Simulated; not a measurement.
# BH3+ (doublet): correlated methods under varied settings at distance B1–H2 = 1.592 Å

Aim: run BH3+ (doublet) at one geometry under a spread of methods and options, and see what each costs and gives.

Computed with an electronic-structure code, Gaussian basis. Level: the settings change from run to run.

16 further runs of the same task are left out: 12 that didn't finish, 4 set aside as unsound or not needed.

## (1) The system

The geometry derives from a PBE0/def2-TZVP stationary point (not a proven minimum). One bond is set to the value named and the two fragments are kept rigid.

4 atoms, charge 1, spin multiplicity 2.

Atoms are counted from 1 here; the program's logs count them from 0.

Bond lengths: B1–H3 1.174 Å, B1–H4 1.276 Å. Angles: H3–B1–H4 145.8°.

## (2) BCCD on UHF/cc-pVDZ

Input file in.yaml:

```yaml
crystal:
  periodic: [false, false, false]
  atoms:
    - {symbol: B, position_ang: [0.000000, -0.012960, 0.087184]}
    - {symbol: H, position_ang: [0.000000, 0.882712, -1.228960]}
    - {symbol: H, position_ang: [0.000000, -0.012960, 1.261398]}
    - {symbol: H, position_ang: [0.000000, -0.730744, -0.967562]}
basis:
  gaussian: {orbitals: cc-pVDZ}
total_charge: 1
magnetization: {spin_polarized: true, initial_magnetization: 1}
correlation: {method: bccd, electrons: outside_noble_gas, diis_vectors: 2}
```

On the command line:

```bash
$ dft run in.yaml --threads 1 --pin off --events-out ev --progress --plain --max-ram 2393MiB
```

Output, cut to the lines that bear on the results:

```text
Functional definition: HF
  name "HF"
  cite "Fock, Z. Phys. 61, 126 (1930) doi:10.1007/BF01340294"
  parent pbe
[...]
262 factors; integrals over basis functions are off by at most 1.2e-3 eV
[...]
mean field -706.58506432 eV, -25.9665221731 hartree, gradient 1.8e-6 eV, S^2 0.767328; 1 other end points of the search recorded, 0 dependent functions left out
1 core orbitals not correlated: weight in the atoms' cores, before any rotation towards them, 1.000 or more for the frozen orbitals, at most 0.000 for the correlated occupied ones
reference -706.58506432 eV, -25.9665221731 hartree; 3, 2 occupied and 25, 26 virtual orbitals, 262 factors
second order -1.80853914 eV of doubles, -0.00000000 eV of singles
cycle   1  -2.22174642 eV  change   -4.1e-1 eV  update   4.8e-2
[...]
cycle  13  -2.41107325 eV  change   -2.3e-7 eV  update   4.8e-6
Total energy: -708.99613757 eV, -26.0551274809 hartree
```

It took 0.39 s on 1 thread of Arm Neoverse V1, shared host.

From the report: ⟨S²⟩ of the determinant 0.767 (pure doublet: 0.75); correlation -2.4111 eV; largest double amplitude 0.05.

## (3) CCSDT(Q)/B on ROHF/6-31G

Edit in.yaml of step 2 so:

```diff
@@ -8,5 +8,6 @@
 basis:
-  gaussian: {orbitals: cc-pVDZ}
+  gaussian: {orbitals: 6-31G}
 total_charge: 1
-magnetization: {spin_polarized: true, initial_magnetization: 1}
-correlation: {method: bccd, electrons: outside_noble_gas, diis_vectors: 2}
+magnetization: {spin_polarized: false, initial_magnetization: 1}
+correlation: {method: ccsdt_q_b, electrons: outside_noble_gas, diis_vectors: 1}
+accuracy: high
```

The command is unchanged.

Output, cut to the lines that bear on the results:

```text
Functional definition: HF
  name "HF"
  cite "Fock, Z. Phys. 61, 126 (1930) doi:10.1007/BF01340294"
  parent pbe
[...]
350 factors; integrals over basis functions are off by at most 3.1e-9 eV
[...]
mean field -705.84820720 eV, -25.9394431734 hartree, gradient 7.9e-9 eV, S^2 0.750000; 0 other end points of the search recorded, 0 dependent functions left out
1 core orbitals not correlated: weight in the atoms' cores, before any rotation towards them, 1.000 or more for the frozen orbitals, at most 0.000 for the correlated occupied ones
reference -705.84820720 eV, -25.9394431734 hartree; 3, 2 occupied and 11, 12 virtual orbitals, 350 factors
second order -1.18264868 eV of doubles, -0.05456065 eV of singles
cycle   1  -1.55033337 eV  change   -3.1e-1 eV  update   4.8e-2
[...]
cycle  36  -1.75947585 eV  change  -3.5e-10 eV  update  5.5e-10
perturbative correction -0.00049955 eV, -0.0000183580 hartree
Total energy: -707.60818259 eV, -26.0041210761 hartree
```

Wall time 1.2 s (1 thread of Arm Neoverse V1, shared host).

From the report: correlation -1.7600 eV; T1 0.028; largest double amplitude 0.06.

## (4) CCSDT(Q)/B on ROHF/cc-pVDZ

Edit in.yaml of step 3 so:

```diff
@@ -8,6 +8,5 @@
 basis:
-  gaussian: {orbitals: 6-31G}
+  gaussian: {orbitals: cc-pVDZ}
 total_charge: 1
 magnetization: {spin_polarized: false, initial_magnetization: 1}
-correlation: {method: ccsdt_q_b, electrons: outside_noble_gas, diis_vectors: 1}
-accuracy: high
+correlation: {method: ccsdt_q_b, electrons: outside_noble_gas, diis_vectors: 4}
```

Launched as before.

Output, cut to the lines that bear on the results:

```text
Functional definition: HF
  name "HF"
  cite "Fock, Z. Phys. 61, 126 (1930) doi:10.1007/BF01340294"
  parent pbe
[...]
521 factors; integrals over basis functions are off by at most 1.7e-7 eV
[...]
mean field -706.45321802 eV, -25.9616769109 hartree, gradient 1.9e-6 eV, S^2 0.750000; 0 other end points of the search recorded, 0 dependent functions left out
1 core orbitals not correlated: weight in the atoms' cores, before any rotation towards them, 1.000 or more for the frozen orbitals, at most 0.000 for the correlated occupied ones
reference -706.45321802 eV, -25.9616769109 hartree; 3, 2 occupied and 25, 26 virtual orbitals, 521 factors
second order -1.86525888 eV of doubles, -0.07049541 eV of singles
cycle   1  -2.35150762 eV  change   -4.1e-1 eV  update   5.1e-2
[...]
cycle  16  -2.59418133 eV  change    3.5e-7 eV  update   2.4e-7
perturbative correction -0.00065932 eV, -0.0000242296 hartree
Total energy: -709.04805867 eV, -26.0570355460 hartree
```

Run time: 3.1 s. Hardware: 1 thread of Arm Neoverse V1, shared host.

From the report: correlation -2.5948 eV; T1 0.031; largest double amplitude 0.05.

## (5) CCSDT(Q)/def2-SVP

Input file in.yaml:

```yaml
crystal:
  periodic: [false, false, false]
  atoms:
    - {symbol: B, position_ang: [0.000000, -0.012960, 0.087184]}
    - {symbol: H, position_ang: [0.000000, 0.882712, -1.228960]}
    - {symbol: H, position_ang: [0.000000, -0.012960, 1.261398]}
    - {symbol: H, position_ang: [0.000000, -0.730744, -0.967562]}
basis:
  gaussian: {orbitals: def2-SVP}
total_charge: 1
magnetization: {spin_polarized: true, initial_magnetization: 1}
hamiltonian: {xc: {name: B3LYP}}
correlation: {method: ccsdt_q, electrons: outside_noble_gas}
accuracy: high
scf: {lower_state_search: light}
output: {forces: true}
```

The command is unchanged.

Output, cut to the lines that bear on the results:

```text
Functional definition: B3LYP
  name "B3LYP"
  cite "Stephens, Devlin, Chabalowski & Frisch, J. Phys. Chem. 98, 11623 (1994) doi:10.1021/j100096a001"
  cite "Becke, Phys. Rev. A 38, 3098 (1988) doi:10.1103/PhysRevA.38.3098"
  cite "Lee, Yang & Parr, Phys. Rev. B 37, 785 (1988) doi:10.1103/PhysRevB.37.785"
  cite "Vosko, Wilk & Nusair, Can. J. Phys. 58, 1200 (1980) doi:10.1139/p80-159"
[...]
595 factors; integrals over basis functions are off by at most 3.3e-9 eV
[...]
mean field -711.18503691 eV, -26.1355680480 hartree, gradient 1.0e-8 eV, S^2 0.755441; 0 other end points of the search recorded, 0 dependent functions left out
1 core orbitals not correlated: weight in the atoms' cores, before any rotation towards them, 1.000 or more for the frozen orbitals, at most 0.000 for the correlated occupied ones
reference -705.81439394 eV, -25.9382005592 hartree; 3, 2 occupied and 25, 26 virtual orbitals, 595 factors
second order -1.92520013 eV of doubles, -0.07350425 eV of singles
cycle   1  -2.38012863 eV  change   -3.8e-1 eV  update   4.5e-2
[...]
cycle  24  -2.58139494 eV  change  -1.8e-10 eV  update  3.6e-10
perturbative correction -0.00061883 eV, -0.0000227416 hartree
[...]
Total energy: -708.39640771 eV, -26.0330878150 hartree
Atom 0 at     0.000000    -0.012960     0.087184 Å, force     0.000000    -0.078414    -2.747406 eV/Å
Atom 1 at     0.000000     0.882712    -1.228960 Å, force     0.000000    -0.758318     1.686934 eV/Å
Atom 2 at     0.000000    -0.012960     1.261398 Å, force    -0.000000     0.425683     0.438289 eV/Å
Atom 3 at     0.000000    -0.730744    -0.967562 Å, force    -0.000000     0.411048     0.622182 eV/Å
Dipole moment:    -0.000000     0.094876    -0.210026 e Å
```

It took 21 s on 1 thread of Arm Neoverse V1, shared host; peak memory 0.39 GiB.

From the report: ⟨S²⟩ of the determinant 0.755 (pure doublet: 0.75); correlation -2.5820 eV; T1 0.014; largest double amplitude 0.05. The orbitals are Kohn-Sham ones, so correlation energy and T1 don't compare with those on Hartree-Fock orbitals.

## (6) All runs side by side

Where basis and cores are those of an earlier FCI/cc-pVDZ run (-709.0482 eV), and the state is the same kind, the miss against it is given.

```
                                level         correlated  functions  energy (eV)  from FCI (meV)    time
                  BCCD on UHF/cc-pVDZ  outside noble gas         29    -708.9961            52.1  0.39 s
             CCSDT(Q)/B on ROHF/6-31G  outside noble gas         15    -707.6082                   1.2 s
           CCSDT(Q)/B on ROHF/cc-pVDZ  outside noble gas         29    -709.0481             0.2   3.1 s
CCSDT(Q)/def2-SVP (on B3LYP orbitals)  outside noble gas         29    -708.3964                    21 s
```

## (7) Summary of results

| quantity | value |
| --- | --- |
| runs | 4 |
| quickest | BCCD on UHF/cc-pVDZ, 0.39 s |
| slowest | CCSDT(Q)/def2-SVP (on B3LYP orbitals), 21 s |

What this shows: Total energies in different bases, with other cores or another treatment of relativity can't be set against each other. CCSDT(Q)/def2-SVP (on B3LYP orbitals) took 53 times as long as BCCD on UHF/cc-pVDZ; the jobs differ in more than the method. Among the correlated runs with a miss given, it spans +0 to +52 meV.
